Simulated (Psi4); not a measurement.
# SF4 (sulfur tetrafluoride): B3LYP/6-31G(d) (Cartesian functions)

What is the vertical ionisation energy of SF4 (sulfur tetrafluoride) at B3LYP/6-31G* (Cartesian functions)? 

The results are computed with Psi4 1.11.

**The experiment to reproduce.**

From NIST CCCBDB, for the gas: dipole moment 0.63 D.

The results are compared with them further down.

## 1. The system as given

The species is SF4 (5 atoms), meant as a singlet with charge 0. As SMILES, `FS(F)(F)F`. The coordinates come from a PBE0-D4/def2-TZVP relaxation.

Bond lengths: F1–S2 1.553 Å, S2–F3 1.649 Å, S2–F4 1.649 Å, S2–F5 1.553 Å. Angles: F1–S2–F3 87.6°, F1–S2–F4 87.6°, F1–S2–F5 101.3°, F3–S2–F4 172.5°, F3–S2–F5 87.6°, F4–S2–F5 87.6°.

## 2. Energy and forces at B3LYP/6-31G(d) (Cartesian functions)

File input.inp:

```
memory 1.6 GB

molecule {
  F
  S 1 1.553097
  F 2 1.648978 1 87.63915
  F 2 1.649013 1 87.63669 3 -174.22869
  F 2 1.55309 1 101.28129 4 87.1125
  symmetry c1
}

set globals {
  reference            rks
  puream               false
  e_convergence        1e-09
  d_convergence        1e-08
  scf_type             pk
  dft_radial_points    99
  dft_spherical_points 590
}

e_tot = gradient('b3lyp/6-31G*')
print_variables()
```

Started as:

```bash
$ psi4 -n 1 input.inp input.out
```

input.out:

```text
[...]
  Running in c1 symmetry.
[...]
  Nuclear repulsion =  298.719021798972108
[...]
  Multiplicity = 1
[...]
  Nalpha       = 26
  Nbeta        = 26
[...]
    Number of basis functions: 79
[...]
   @RKS iter   1:  -797.30337459189536    1.18868e-01   8.62107e-03 ADIIS/DIIS
[...]
   @RKS iter  11:  -797.45653555135186   -1.43245e-11   3.39782e-09 DIIS
[...]
    Orbital Energies [Eh]
    ---------------------
    Doubly Occupied:
       1A    -89.188948     2A    -24.777952     3A    -24.777947
       4A    -24.699510     5A    -24.699487     6A     -8.209774
       7A     -6.175536     8A     -6.174032     9A     -6.167297
      10A     -1.345287    11A     -1.276385    12A     -1.199767
      13A     -1.183611    14A     -0.786754    15A     -0.626534
      16A     -0.602519    17A     -0.590376    18A     -0.519097
      19A     -0.499504    20A     -0.481787    21A     -0.481005
      22A     -0.427811    23A     -0.418690    24A     -0.406040
      25A     -0.398155    26A     -0.333724
[...]
  @RKS Final Energy:  -797.45653555135186
   => Energetics <=
    Nuclear Repulsion Energy =            298.7190217989721077
    One-Electron Energy =               -1700.4437895509345253
    Two-Electron Energy =                 658.8658898029544844
    DFT Exchange-Correlation Energy =     -54.5976576023439080
    Empirical Dispersion Energy =           0.0000000000000000
    VV10 Nonlocal Energy =                  0.0000000000000000
    Total Energy =                       -797.4565355513518625
[...]
 Multipole Moments:
 ------------------------------------------------------------------------------------
     Multipole            Electronic (a.u.)      Nuclear  (a.u.)        Total (a.u.)
 ------------------------------------------------------------------------------------
 L = 1.  Multiply by 2.5417464519 to convert [e a0] to [Debye]
 Dipole X            :         -0.2820145            0.4790621            0.1970476
 Dipole Y            :         -0.0143264            0.0241249            0.0097985
 Dipole Z            :         -0.2316277            0.3933970            0.1617693
 Magnitude           :                                                    0.2551335
[...]
  -Total Gradient:
     Atom            X                  Y                   Z
    ------   -----------------  -----------------  -----------------
       1       -0.000505560474    -0.000019571874     0.030485454010
       2       -0.030889400309    -0.001580229445    -0.025372074955
       3       -0.000028575708     0.016080666762     0.000646023240
       4        0.001580522898    -0.015991772155     0.000642140206
       5        0.029768811835     0.001507218460    -0.006462578165
[...]
```

It took 19 s on 1 thread of AMD EPYC 7R43 (Zen 3), shared host; peak memory 0.83 GiB.

## 3. The doublet cation, same level

File job.inp:

```
memory 1.6 GB

molecule mol {
  1 2
  F
  S 1 1.553097
  F 2 1.648978 1 87.63915
  F 2 1.649013 1 87.63669 3 -174.22869
  F 2 1.55309 1 101.28129 4 87.1125
  units angstrom
  symmetry c1
}

set {
  basis                6-31G*
  reference            uks
  puream               false
  e_convergence        1e-09
  d_convergence        1e-08
  scf_type             pk
  dft_radial_points    99
  dft_spherical_points 590
  maxiter              100
}

E, wfn = gradient("b3lyp", return_wfn=True)
oeprop(wfn, "MULLIKEN_CHARGES", "DIPOLE", "LOWDIN_CHARGES")
```

Started as:

```bash
$ psi4 -i job.inp -o job.out -n 1
```

job.out:

```text
[...]
  Running in c1 symmetry.
[...]
  Nuclear repulsion =  298.719021798972108
[...]
  Multiplicity = 2
[...]
  Nalpha       = 26
  Nbeta        = 25
[...]
    Number of basis functions: 79
[...]
   @UKS iter   1:  -796.80834548382438    6.13897e-01   8.69401e-03 DIIS/ADIIS
[...]
   @UKS iter  14:  -797.00742588624962   -5.45697e-12   9.39217e-09 DIIS
[...]
   @S^2 Observed:                7.580894843E-01
[...]
  @UKS Final Energy:  -797.00742588624962
   => Energetics <=
    Nuclear Repulsion Energy =            298.7190217989721077
    One-Electron Energy =               -1684.2567924804588984
    Two-Electron Energy =                 642.7152229332990601
    DFT Exchange-Correlation Energy =     -54.1848781380619400
    Empirical Dispersion Energy =           0.0000000000000000
    VV10 Nonlocal Energy =                  0.0000000000000000
    Total Energy =                       -797.0074258862496208
[...]
  -Total Gradient:
     Atom            X                  Y                   Z
    ------   -----------------  -----------------  -----------------
       1       -0.014059412556    -0.000703869966     0.001261090882
       2        0.066920117501     0.003364762497     0.054952155984
       3       -0.025393426860    -0.007628938586    -0.021109314593
       4       -0.026036768085     0.005034007677    -0.021112046445
       5       -0.001504280232    -0.000069630249    -0.014052566166
[...]
 Multipole Moments:
 ------------------------------------------------------------------------------------
     Multipole            Electronic (a.u.)      Nuclear  (a.u.)        Total (a.u.)
 ------------------------------------------------------------------------------------
 L = 1.  Multiply by 2.5417464519 to convert [e a0] to [Debye]
 Dipole X            :          0.1258427            0.4790621            0.6049048
 Dipole Y            :          0.0063198            0.0241249            0.0304448
 Dipole Z            :          0.1033172            0.3933970            0.4967143
 Magnitude           :                                                    0.7833019
[...]
  Mulliken Charges: (a.u.)
   Center  Symbol    Alpha    Beta     Spin     Total
       1     F     4.59165  4.56472  0.02693 -0.15636
       2     S     7.36695  7.04520  0.32175  1.58785
       3     F     4.72486  4.41270  0.31217 -0.13756
       4     F     4.72489  4.41266  0.31223 -0.13756
       5     F     4.59164  4.56472  0.02692 -0.15637
   Total alpha = 26.00000, Total beta = 25.00000, Total charge =  1.00000
  Lowdin Charges: (a.u.)
   Center  Symbol    Alpha    Beta     Spin     Total
       1     F     4.60315  4.57276  0.03039 -0.17590
[...]
```

Run time: 32 s. Hardware: 1 thread of AMD EPYC 7R43 (Zen 3), shared host; peak memory 0.84 GiB.

## 4. Results

Level: B3LYP/6-31G* (Cartesian functions).

| quantity | value |
| --- | --- |
| singlet SF4: total energy | -797.45654 Eh |
| singlet SF4: dipole moment | 0.65 D |
| singlet SF4: HOMO energy | -9.08 eV |
| singlet SF4: LUMO energy | -1.70 eV |
| singlet SF4: HOMO–LUMO gap | 7.38 eV |
| singlet SF4: largest force on an atom | 2.057 eV/Å |
| doublet cation: total energy | -797.00743 Eh |
| doublet cation: HOMO energy (highest over α and β) | -18.80 eV |
| doublet cation: LUMO energy (lowest over α and β) | -15.34 eV |
| doublet cation: ⟨S²⟩ | 0.758 |
| doublet cation: largest force on an atom | 4.456 eV/Å |
| vertical ionisation energy (to the doublet cation) | 12.221 eV |

What this shows: Removing an electron at fixed nuclei costs 12.22 eV (1179 kJ/mol). The largest force (singlet SF4) is 2.06 eV/Å: the shape isn't a stationary point for this species at this level. −ε(HOMO) before ionisation, 9.08 eV, is 3.14 eV below this ionisation energy. At B3LYP/6-31G*: The measured dipole moment is 0.63 D (NIST CCCBDB); the computed value is 0.02 D (2.9 %) too high.
